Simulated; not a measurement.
Problem. YN (rock salt, space group No. 225) is relaxed with DFT-PBE with PAW potentials. What lattice parameters of the conventional cell result?

Solution. a = 4.906 Å.

Problem. Is it a metal or does it have a gap at this level?

Solution. A gap of 0.21 eV, indirect.

Measured, for comparison: a (Å) 4.877 [temperature not stated; as given in G. Soto, M.G. Moreno-Armenta, A. Reyes-Serrato, Computational Materials Science (2007), arXiv:cond-mat/0703568] against 4.906. The calculation is for a static lattice.

Space group Fm-3m (rock salt). The PBE relaxation kept the symmetry of its start. The run is not spin-polarised. Scalar-relativistic: spin–orbit coupling is off unless named, which matters more the heavier the elements.

Potentials: the earlier of the program's two PAW sets.
